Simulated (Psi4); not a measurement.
**B3LYP/6-31G(d) (spherical functions) run of CS (carbon monosulfide)**

Aim: the vertical ionisation energy of CS (carbon monosulfide) at B3LYP/6-31G* (spherical functions), from 2 runs. 

The results are computed with Psi4 1.11.

16 further runs of the same task are left out: 16 that didn't finish.

**Experimental background.**

From NIST CCCBDB, for the gas: dipole moment 1.98 D.

The runs below are set against these values where they give the same quantity.

**1. The molecule**

CS: 2 atoms, total charge 0, spin state singlet. SMILES: `[C-]#[S+]`. The bond length is the measured one.

Bond lengths: C1–S2 1.535 Å.

**2. Energy and forces at B3LYP/6-31G(d) (spherical functions)**

input.inp reads:

```
memory 1600 MB

molecule system {
  0 1
  C
  S 1 r2

  r2 = 1.534941
  units angstrom
  symmetry c1
  no_reorient
  no_com
}

set {
  basis 6-31G*
  puream true
  e_convergence 1e-09
  d_convergence 1e-08
  scf_type pk
  dft_radial_points 99
  dft_spherical_points 590
}

e, wfn = gradient('b3lyp', return_wfn=True)
oeprop(wfn, 'QUADRUPOLE', 'MAYER_INDICES', 'DIPOLE')
print_variables()
```

Command:

```sh
$ psi4 -n 1 input.inp input.out
```

input.out:

```text
[...]
  Running in c1 symmetry.
[...]
  Nuclear repulsion =   33.096394079199136
[...]
  Multiplicity = 1
[...]
  Nalpha       = 11
  Nbeta        = 11
[...]
    Number of basis functions: 32
[...]
   @RKS iter   1:  -436.11787489555115   -2.55769e-01   1.16827e-02 DIIS/ADIIS
[...]
   @RKS iter  10:  -436.20487034729388   -3.97904e-13   7.53584e-10 DIIS
[...]
    Orbital Energies [Eh]
    ---------------------
    Doubly Occupied:
       1A    -88.906939     2A    -10.280743     3A     -7.989415
       4A     -5.948749     5A     -5.948518     6A     -5.948518
       7A     -0.840015     8A     -0.521027     9A     -0.355257
      10A     -0.355257    11A     -0.308202
[...]
  @RKS Final Energy:  -436.20487034729388
   => Energetics <=
    Nuclear Repulsion Energy =             33.0963940791991362
    One-Electron Energy =                -665.9830469908167743
    Two-Electron Energy =                 221.6726862868905812
    DFT Exchange-Correlation Energy =     -24.9909037225668911
    Empirical Dispersion Energy =           0.0000000000000000
    VV10 Nonlocal Energy =                  0.0000000000000000
    Total Energy =                       -436.2048703472939337
[...]
  -Total Gradient:
     Atom            X                  Y                   Z
    ------   -----------------  -----------------  -----------------
       1       -0.000000000000     0.000000000000     0.013476405232
       2        0.000000000000     0.000000000000    -0.013475865011
[...]
 Multipole Moments:
 ------------------------------------------------------------------------------------
     Multipole            Electronic (a.u.)      Nuclear  (a.u.)        Total (a.u.)
 ------------------------------------------------------------------------------------
 L = 1.  Multiply by 2.5417464519 to convert [e a0] to [Debye]
 Dipole X            :         -0.0000000            0.0000000           -0.0000000
 Dipole Y            :          0.0000000            0.0000000            0.0000000
 Dipole Z            :          0.6083609            0.0110540            0.6194148
 Magnitude           :                                                    0.6194148
 L = 2.  Multiply by 1.3450342976 to convert [e a0^2] to [Debye ang]
 Quadrupole XX       :        -13.2537840            0.0000000          -13.2537840
 Quadrupole XY       :          0.0000000            0.0000000            0.0000000
[...]
```

It took 1.9 s on 1 thread of AMD EPYC 9R45 (Zen 5), shared host; peak memory 0.3 GiB.

**3. The doublet cation**

cs.xyz reads:

```xyz
2
CS
C      0.000000     0.000000     0.000000
S      0.000000     0.000000     1.534941
```

calc.py reads:

```python
import psi4

psi4.set_memory(1600000000)
psi4.set_num_threads(1)
psi4.set_output_file('run.log', False)

with open('cs.xyz') as f:
    atoms = ''.join(f.readlines()[2:])
mol = psi4.geometry('1 2\n' + atoms + 'symmetry c1')

options = {'reference': 'uks', 'puream': True, 'e_convergence': 1e-09, 'd_convergence': 1e-08, 'scf_type': 'pk', 'dft_radial_points': 99, 'dft_spherical_points': 590, 'maxiter': 100}
psi4.set_options(options)

e_tot = psi4.gradient('b3lyp/6-31G*')
print('gradient / Eh bohr^-1')
print(e_tot.np.round(6))
```

Command:

```sh
$ python calc.py
```

run.log:

```text
[...]
  Running in c1 symmetry.
[...]
  Nuclear repulsion =   33.096394079199136
[...]
  Multiplicity = 2
[...]
  Nalpha       = 11
  Nbeta        = 10
[...]
    Number of basis functions: 32
[...]
   @UKS iter   1:  -435.77153067716148    9.05750e-02   4.18487e-03 DIIS/ADIIS
[...]
   @UKS iter  12:  -435.78575448690651   -1.93268e-12   3.74877e-09 DIIS
[...]
   @S^2 Observed:                7.974233872E-01
[...]
    Orbital Energies [Eh]
    ---------------------
    Alpha Occupied:
       1A    -89.272787     2A    -10.679604     3A     -8.343605
       4A     -6.307898     5A     -6.301220     6A     -6.301220
       7A     -1.172723     8A     -0.858169     9A     -0.708369
      10A     -0.670535    11A     -0.670535
    Alpha Virtual:
      12A     -0.413956    13A     -0.413956    14A     -0.187533
      15A      0.003904    16A      0.083836    17A      0.083836
      18A      0.119936    19A      0.193550    20A      0.269505
      21A      0.269505    22A      0.413595    23A      0.413595
      24A      0.417457    25A      0.417457    26A      0.601064
[...]
  @UKS Final Energy:  -435.78575448690651
   => Energetics <=
    Nuclear Repulsion Energy =             33.0963940791991362
    One-Electron Energy =                -658.3791271665777458
    Two-Electron Energy =                 214.2065715423196082
    DFT Exchange-Correlation Energy =     -24.7095929418475464
    Empirical Dispersion Energy =           0.0000000000000000
    VV10 Nonlocal Energy =                  0.0000000000000000
    Total Energy =                       -435.7857544869065123
[...]
 Multipole Moments:
 ------------------------------------------------------------------------------------
     Multipole            Electronic (a.u.)      Nuclear  (a.u.)        Total (a.u.)
 ------------------------------------------------------------------------------------
 L = 1.  Multiply by 2.5417464519 to convert [e a0] to [Debye]
 Dipole X            :         -0.0000000            0.0000000           -0.0000000
 Dipole Y            :         -0.0000000            0.0000000           -0.0000000
 Dipole Z            :         -0.3042581            0.0110540           -0.2932042
 Magnitude           :                                                    0.2932042
[...]
  -Total Gradient:
     Atom            X                  Y                   Z
    ------   -----------------  -----------------  -----------------
       1       -0.000000000000    -0.000000000000    -0.039794722646
       2        0.000000000000     0.000000000000     0.039795423317
[...]
```

Standard output:

```text
gradient / Eh bohr^-1
[[-0.       -0.       -0.039795]
 [ 0.        0.        0.039795]]
```

Wall time 2.8 s (1 thread of AMD EPYC 9R45 (Zen 5), shared host); peak memory 0.3 GiB.

**4. Outcome**

Level: B3LYP/6-31G* (spherical functions).

```
                                          quantity          value
                          singlet CS: total energy  -436.20487 Eh
                         singlet CS: dipole moment         1.57 D
                           singlet CS: HOMO energy       -8.39 eV
                           singlet CS: LUMO energy       -2.19 eV
                         singlet CS: HOMO–LUMO gap        6.20 eV
              singlet CS: largest force on an atom     0.693 eV/Å
                      doublet cation: total energy  -435.78575 Eh
doublet cation: HOMO energy (highest over α and β)      -18.00 eV
 doublet cation: LUMO energy (lowest over α and β)      -14.21 eV
                              doublet cation: ⟨S²⟩          0.797
          doublet cation: largest force on an atom     2.046 eV/Å
vertical ionisation energy (to the doublet cation)      11.405 eV
```

What this shows: The vertical ionisation energy comes to 11.40 eV (263 kcal/mol). The largest force (singlet CS) is 0.69 eV/Å: the shape isn't a stationary point for this species at this level. The negative HOMO energy of the first species, 8.39 eV, lies 3.02 eV below that difference. At B3LYP/6-31G*: Experiment gives 1.98 D for the dipole moment (NIST CCCBDB), so the computed value is 0.41 D (20 %) too low.
